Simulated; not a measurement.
Results of r²SCAN0 (PAW) for rock-salt BaO.

Run with plane-wave cutoff 600 eV, 8×8×8 k mesh, finite displacements, scalar-relativistic PAW data made under PBE.

Cell (relaxed at this level):

```cif
data_Ba4O4
_chemical_formula_sum 'Ba4 O4'
_space_group_name_H-M_alt 'Fm-3m'
_space_group_IT_number 225
_space_group_name_Hall '-F 4 2 3'
_cell_length_a 5.52003
_cell_length_b 5.52003
_cell_length_c 5.52003
_cell_angle_alpha 90.000
_cell_angle_beta 90.000
_cell_angle_gamma 90.000
loop_
_atom_site_label
_atom_site_type_symbol
_atom_site_symmetry_multiplicity
_atom_site_Wyckoff_symbol
_atom_site_fract_x
_atom_site_fract_y
_atom_site_fract_z
_atom_site_occupancy
Ba1 Ba 4 a 0.00000 0.00000 0.00000 1
O1 O 4 b 0.50000 0.50000 0.50000 1
```
(The calculation used a cell of 2 atoms; values per cell refer to that cell.)

Task: Estimate the zone-centre TO phonon frequency that the calculation returns.

Result: 
* **zone-centre TO phonon frequency**: 119 cm⁻¹

Measured, for comparison: zone-centre TO phonon frequency 146 cm⁻¹ (temperature not stated, not corrected to a static lattice; as tabulated in Roshan et al. (2021), arXiv:2110.13857). Computed (rounded) less measured: zone-centre TO phonon frequency -18 %.

Spin–orbit coupling is not included.

The result took roughly 90 core-minutes.
